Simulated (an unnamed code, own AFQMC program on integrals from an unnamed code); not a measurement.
# SiH3− (singlet): quantum Monte Carlo beside coupled cluster at scale of all distances = 0.866, 6-31++G**, part 2 of 2

unnamed code, Gaussian basis, and an in-house AFQMC program on its integrals; all values are calculated; 6-31++G**, frozen cores. The steps go on from the part before.

## Step 11: Phaseless AFQMC, single-determinant trial on RHF

It reads the integrals that the CCSD(T) run on this determinant wrote.

Run with:

```
$ afqmc ham --method phaseless --trial hf --walkers 140 --populations 1 --least-time 40 --time-step 0.005 --steps-per-block 20 --equilibration-blocks 112 --max-blocks 600 --target-error 0.00102 --factor-cut 1e-05 --seed 3444 --taylor-order 6
```

The program printed:

```text
orbitals 36  electrons 4 4  factors 280 of 360
reference energy -290.57420372 Eh
CCSD correlation -0.13755329 Eh in 10 cycles, weight of the determinant in the CISD state 0.9225
energy of the start -290.574204 Eh
 block  time / (1/Eh)  mean weight  energy / Eh
     1     0.100  0.9981  -290.601535
     2     0.200  1.0012  -290.619503
     3     0.300  1.0013  -290.641553
     4     0.400  1.0009  -290.652265
     5     0.500  0.9992  -290.660772
     6     0.600  1.0008  -290.672041
     7     0.700  1.0019  -290.679958
     8     0.800  0.9994  -290.683775
     9     0.900  0.9984  -290.689905
    10     1.000  1.0001  -290.693453
    16     1.600  1.0001  -290.699950
    31     3.100  1.0005  -290.712653
    46     4.600  0.9997  -290.714660
    61     6.100  0.9991  -290.731771
    76     7.600  0.9985  -290.711012
    91     9.100  0.9994  -290.707280
   106    10.600  0.9998  -290.716298
   121    12.100  1.0004  -290.715725
   136    13.600  0.9999  -290.704823
   151    15.100  1.0015  -290.718703
   166    16.600  1.0005  -290.722846
   181    18.100  1.0011  -290.721052
   196    19.600  1.0006  -290.716961
   211    21.100  1.0002  -290.724116
   226    22.600  1.0007  -290.720183
   241    24.100  0.9994  -290.707710
   256    25.600  0.9984  -290.707205
   271    27.100  0.9982  -290.709556
   286    28.600  1.0008  -290.709525
   301    30.100  1.0002  -290.705013
   316    31.600  1.0028  -290.717369
   331    33.100  0.9987  -290.721015
   346    34.600  1.0012  -290.723322
   361    36.100  1.0006  -290.708925
   376    37.600  1.0008  -290.714496
   391    39.100  1.0003  -290.720022
   406    40.600  1.0006  -290.724097
   421    42.100  0.9994  -290.718307
   436    43.600  1.0021  -290.731438
   451    45.100  0.9988  -290.715624
   466    46.600  0.9986  -290.722025
   481    48.100  0.9997  -290.719526
   496    49.600  0.9997  -290.721172
   511    51.100  1.0003  -290.718072
   526    52.600  0.9998  -290.716969
   541    54.100  0.9994  -290.733694
   556    55.600  1.0017  -290.709333
   571    57.100  1.0019  -290.703688
   586    58.600  1.0003  -290.712205
   601    60.100  1.0001  -290.720416
blocks merged  error / Eh  count
     1  0.000373  490
     2  0.000508  245
     4  0.000674  122
     8  0.000861  61
    16  0.001018  30
    32  0.001287  15
energy -290.716360 +/- 0.001018 Eh
```

Hardware: 1 thread of Arm Neoverse V2, shared host.

Energy -7910.7952 ± 0.0277 eV. Caveats: constraint bias not in the error. The error still grows with block length (0.0234 to 0.0350 eV), so the bar may be too small.

## Step 12: Free-projection AFQMC, CISD trial on RHF

It reads the integrals that the CCSD(T) run on this determinant wrote.

Run with:

```
$ afqmc ham --method free --trial cisd --walkers 70 --time-step 0.03 --max-blocks 80 --target-error 0.00034 --factor-cut 1e-05 --seed 2766 --times 0,0.3,0.6,1.2,1.8,2.4,3.6,4.8,6 --taylor-order 8
```

The program printed:

```text
orbitals 36  electrons 4 4  factors 280 of 360
reference energy -290.57420372 Eh
CCSD correlation -0.13755329 Eh in 10 cycles, weight of the determinant in the CISD state 0.9225
repeat  energy at the last time / Eh  error
    10  -290.713511  0.000539
    20  -290.714087  0.000440
    30  -290.714343  0.000374
    40  -290.714540  0.000319
time / (1/Eh)  energy / Eh  error  mean overlap
  0.00  -290.711803  0.000100  1.0851
  0.30  -290.713479  0.000110  1.0945
  0.60  -290.714235  0.000111  1.0946
  1.20  -290.714847  0.000125  1.0945
  1.80  -290.715021  0.000149  1.0827
  2.40  -290.715124  0.000145  1.0796
  3.60  -290.715273  0.000232  1.0632
  4.80  -290.714881  0.000255  1.1042
  6.00  -290.714611  0.000323  1.1489
energy -290.714611 +/- 0.000323 Eh
```

Hardware: 1 thread of Arm Neoverse V2, shared host.

Energy -7910.7476 ± 0.0088 eV. Caveats: remainder of the start not in the error.

## Step 13: Free-projection AFQMC, CISD trial on RHF (settings varied)

It reads the integrals that the CCSD(T) run on this determinant wrote.

Run with:

```
$ afqmc ham --method free --trial cisd --walkers 200 --time-step 0.01 --max-blocks 30 --target-error 0.00068 --factor-cut 1e-06 --seed 2977 --times 0.0,0.4,0.8,1.6,2.4 --taylor-order 4
```

The program printed:

```text
orbitals 36  electrons 4 4  factors 313 of 360
reference energy -290.57420372 Eh
CCSD correlation -0.13755335 Eh in 10 cycles, weight of the determinant in the CISD state 0.9225
repeat  energy at the last time / Eh  error
    10  -290.715158  0.000138
    20  -290.715218  0.000141
    30  -290.715147  0.000115
time / (1/Eh)  energy / Eh  error  mean overlap
  0.00  -290.711744  0.000073  1.0835
  0.40  -290.713820  0.000110  1.0801
  0.80  -290.714491  0.000080  1.0800
  1.60  -290.715058  0.000088  1.0796
  2.40  -290.715147  0.000115  1.0732
energy -290.715147 +/- 0.000115 Eh
```

Energy -7910.7621 ± 0.0031 eV. Caveats: remainder of the start not in the error.

## Step 14: UHF

The input, in.yaml:

```yaml
crystal:
  periodic: [false, false, false]
  atoms:
    - {symbol: Si, position_ang: [0.000000, 0.000000, -0.069613]}
    - {symbol: H, position_ang: [1.130274, -0.000169, 0.646583]}
    - {symbol: H, position_ang: [-0.565000, 0.978929, 0.646577]}
    - {symbol: H, position_ang: [-0.565287, -0.978770, 0.646567]}
basis:
  gaussian: {orbitals: "6-31++G**"}
total_charge: -1
magnetization: {spin_polarized: true, initial_magnetization: 0}
hamiltonian: {xc: hf}
output: {orbitals: {seedname: orbitals}}
```

Run with:

```
$ dft run in.yaml --threads 1 --pin off --events-out ev --progress --plain --max-ram 1382MiB
```

The program printed:

```text
Functional definition: HF
  name "HF"
  cite "Fock, Z. Phys. 61, 126 (1930) doi:10.1007/BF01340294"
  parent pbe
  exchange = exact_x
  correlation = 0
360 factors; integrals over basis functions are off by at most 8.6e-4 eV
mean field evaluation 1: about -7906.2592 eV, gradient 6.9e0 eV
mean field evaluation 2: about -7906.2725 eV, gradient 7.0e0 eV
mean field evaluation 4: about -7906.9177 eV, gradient 5.7e-1 eV
mean field evaluation 8: about -7906.9269 eV, gradient 4.6e-3 eV
mean field -7906.92689062 eV, -290.5742037229 hartree, gradient 4.4e-5 eV, S^2 0.000000; 0 other end points of the search recorded, 0 dependent functions left out
reference -7906.92689062 eV, -290.5742037229 hartree; 9, 9 occupied and 32, 32 virtual orbitals, 360 factors
Total energy: -7906.92689062 eV, -290.5742037229 hartree
```

It took 0.15 s on 1 thread of Arm Neoverse V2, shared host.

From the report: ⟨S²⟩ of the determinant 0.000 (pure singlet: 0.00).

## Step 15: All levels side by side

On the RHF determinant, counted from CCSDT(Q) (a yardstick, not exact):

| level | energy (eV) | from CCSDT(Q) (kcal/mol) | statistical error (kcal/mol) |
| --- | --- | --- | --- |
| HF | -7906.9269 | +88.48 |  |
| MP2 | -7909.9978 | +17.66 |  |
| CCSD | -7910.6699 | +2.16 |  |
| CCSD(T) | -7910.7465 | +0.40 |  |
| CCSDT(Q) | -7910.7637 | 0.00 |  |
| Phaseless AFQMC, single-determinant trial, step 0.005, 140 walkers | -7910.7952 | -0.72 | 0.64 |
| Free-projection AFQMC, CISD trial, step 0.03, 70 walkers | -7910.7476 | +0.37 | 0.20 |
| Free-projection AFQMC, CISD trial, step 0.01, 200 walkers | -7910.7621 | +0.04 | 0.07 |

The functionals' totals stand on their own zeros and serve differences with other points: PBE -7919.940 eV; r2SCAN -7923.480 eV; PBE0 -7920.844 eV; B3LYP -7925.115 eV; wB97M-V -7923.404 eV; B2PLYP -7920.500 eV.

## Step 16: Outcome

What follows sums up all 2 parts.

```
                                                      quantity                  value
                                  CCSD(T) on RHF from CCSDT(Q)         +0.40 kcal/mol
Phaseless AFQMC, single-determinant trial on RHF from CCSDT(Q)  -0.72 ± 0.64 kcal/mol
        Free-projection AFQMC, CISD trial on RHF from CCSDT(Q)  +0.37 ± 0.20 kcal/mol
```

What this shows: Free projection has no constraint; at the last time it gives +0.37 ± 0.20 kcal/mol. Error bars are statistical and leave out the constraint, the time step and what remains of the start.
